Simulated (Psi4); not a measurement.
# revPBE/aug-cc-pVTZ run of HOF (hypofluorous acid)

What is the vertical singlet–triplet gap of HOF (hypofluorous acid) at revPBE/aug-cc-pVTZ? 

Program for the calculation: Psi4 1.11.

**The experiment to reproduce.**

NIST CCCBDB; in doubt, as an older value, an estimate or one at odds with other calculations quotes, for the gas: dipole moment 2.23 D.

How close the calculation comes is told below.

## (1) The molecule

HOF: 3 atoms, total charge 0, spin state singlet. As SMILES, `OF`. Geometry: relaxed at PBE0-D4/def2-TZVP.

Bond lengths: O1–F2 1.406 Å, O1–H3 0.969 Å. Angles: F2–O1–H3 99.1°.

## (2) Energy and forces at revPBE/aug-cc-pVTZ

The input, input.inp:

```
memory 2.2 GB

molecule molecule1 {
  0 1
  O      0.430590    -0.210340     0.216330
  F     -0.221910     1.014620    -0.010980
  H     -0.208690    -0.804280    -0.205350
  symmetry c1
  no_reorient
  no_com
}

set globals {
  basis                aug-cc-pVTZ
  puream               true
  e_convergence        1e-09
  d_convergence        1e-08
  scf_type             pk
  dft_radial_points    99
  dft_spherical_points 590
}

gradient('revpbe')
```

Command:

```bash
$ psi4 input.inp input.out -n 1
```

input.out:

```text
[...]
  Running in c1 symmetry.
[...]
  Nuclear repulsion =   34.062701107921036
[...]
  Multiplicity = 1
[...]
  Nalpha       = 9
  Nbeta        = 9
[...]
    Number of basis functions: 115
[...]
   @RKS iter   1:  -175.47935980604723   -2.26863e-01   4.32360e-03 DIIS/ADIIS
[...]
   @RKS iter  10:  -175.56233198751755   -4.54747e-12   5.82648e-09 DIIS
[...]
    Orbital Energies [Eh]
    ---------------------
    Doubly Occupied:
       1A    -24.320662     2A    -18.874450     3A     -1.167444
       4A     -0.895135     5A     -0.530755     6A     -0.452460
       7A     -0.414846     8A     -0.329045     9A     -0.262112
[...]
  @RKS Final Energy:  -175.56233198751755
   => Energetics <=
    Nuclear Repulsion Energy =             34.0627011079210362
    One-Electron Energy =                -310.9070605299655199
    Two-Electron Energy =                 120.5328338445842462
    DFT Exchange-Correlation Energy =     -19.2508064100573364
    Empirical Dispersion Energy =           0.0000000000000000
    VV10 Nonlocal Energy =                  0.0000000000000000
    Total Energy =                       -175.5623319875175525
[...]
 Multipole Moments:
 ------------------------------------------------------------------------------------
     Multipole            Electronic (a.u.)      Nuclear  (a.u.)        Total (a.u.)
 ------------------------------------------------------------------------------------
 L = 1.  Multiply by 2.5417464519 to convert [e a0] to [Debye]
 Dipole X            :         -2.6652675            2.3410683           -0.3241992
 Dipole Y            :        -13.1367941           12.5564364           -0.5803576
 Dipole Z            :         -2.9404447            2.6956376           -0.2448071
 Magnitude           :                                                    0.7084142
[...]
  -Total Gradient:
     Atom            X                  Y                   Z
    ------   -----------------  -----------------  -----------------
       1       -0.019729842863     0.018608471967    -0.008917363242
       2        0.013170636193    -0.025730818307     0.004476748709
       3        0.006559881245     0.007122813112     0.004441041754
[...]
```

It took 19 s on 1 thread of Intel Xeon Platinum 8488C (Sapphire Rapids), shared host; peak memory 0.75 GiB.

## (3) The triplet

The input, job.inp:

```
memory 2200 mb

molecule {
  0 3
  O      0.81369717    -0.39748499     0.40880445
  F     -0.41934912     1.91735392    -0.02074919
  H     -0.39436694    -1.51986893    -0.38805526
  units bohr
  symmetry c1
}

set basis aug-cc-pVTZ
set reference uks
set puream true
set e_convergence 1e-09
set d_convergence 1e-08
set scf_type pk
set dft_radial_points 99
set dft_spherical_points 590
set maxiter 100

E = gradient('revpbe')
```

Command:

```bash
$ psi4 -n 1 job.inp job.out
```

job.out:

```text
[...]
  Running in c1 symmetry.
[...]
  Nuclear repulsion =   34.062701197293578
[...]
  Multiplicity = 3
[...]
  Nalpha       = 10
  Nbeta        = 8
[...]
    Number of basis functions: 115
[...]
   @UKS iter   1:  -175.32687911958010   -7.43828e-02   4.62078e-03 ADIIS/DIIS
[...]
   @UKS iter  13:  -175.42815999538726   -5.68434e-13   1.85326e-09 DIIS
[...]
   @S^2 Observed:                2.005183839E+00
[...]
    Orbital Energies [Eh]
    ---------------------
    Alpha Occupied:
       1A    -24.296520     2A    -18.888240     3A     -1.177502
       4A     -0.933486     5A     -0.544664     6A     -0.471930
       7A     -0.460482     8A     -0.335624     9A     -0.326013
      10A     -0.127250
    Alpha Virtual:
      11A     -0.042845    12A      0.045019    13A      0.049927
      14A      0.068026    15A      0.084491    16A      0.130223
      17A      0.146978    18A      0.150924    19A      0.172850
      20A      0.173406    21A      0.244301    22A      0.278920
      23A      0.303365    24A      0.464081    25A      0.538067
[...]
  @UKS Final Energy:  -175.42815999538726
   => Energetics <=
    Nuclear Repulsion Energy =             34.0627011972935776
    One-Electron Energy =                -310.7986450952966493
    Two-Electron Energy =                 120.5980252080802728
    DFT Exchange-Correlation Energy =     -19.2902413054644697
    Empirical Dispersion Energy =           0.0000000000000000
    VV10 Nonlocal Energy =                  0.0000000000000000
    Total Energy =                       -175.4281599953872615
[...]
 Multipole Moments:
 ------------------------------------------------------------------------------------
     Multipole            Electronic (a.u.)      Nuclear  (a.u.)        Total (a.u.)
 ------------------------------------------------------------------------------------
 L = 1.  Multiply by 2.5417464519 to convert [e a0] to [Debye]
 Dipole X            :         -0.2709380           -0.0741923           -0.3451302
 Dipole Y            :          1.0995762           -1.7197104           -0.6201341
 Dipole Z            :          0.0000000           -0.0000000            0.0000000
 Magnitude           :                                                    0.7097050
[...]
  -Total Gradient:
     Atom            X                  Y                   Z
    ------   -----------------  -----------------  -----------------
       1       -0.140613301478     0.236185093083    -0.000000000000
       2        0.133136343779    -0.252827633232    -0.000000000000
       3        0.007477827326     0.016642985375     0.000000000000
[...]
```

Run time: 27 s. Hardware: 1 thread of Intel Xeon Platinum 8488C (Sapphire Rapids), shared host; peak memory 0.76 GiB.

## (4) Outcome

At revPBE/aug-cc-pVTZ:

```
                                        quantity          value
                           singlet: total energy  -175.56233 Eh
                          singlet: dipole moment         1.80 D
                            singlet: HOMO energy       -7.13 eV
                            singlet: LUMO energy       -2.75 eV
                          singlet: HOMO–LUMO gap        4.39 eV
               singlet: largest force on an atom     1.504 eV/Å
                           triplet: total energy  -175.42816 Eh
                          triplet: dipole moment         1.80 D
     triplet: HOMO energy (highest over α and β)       -3.46 eV
                                   triplet: ⟨S²⟩          2.005
               triplet: largest force on an atom    14.693 eV/Å
vertical energy of the triplet above the singlet       3.651 eV
```

In words: At this shape the triplet lies 3.65 eV (84 kcal/mol) above the singlet. The largest force (singlet) is 1.50 eV/Å: the shape isn't a stationary point for this species at this level. At revPBE/aug-cc-pVTZ: The measured dipole moment is 2.23 D (NIST CCCBDB; in doubt, as an older value, an estimate or one at odds with other calculations); the computed value is 0.43 D (19 %) too low.
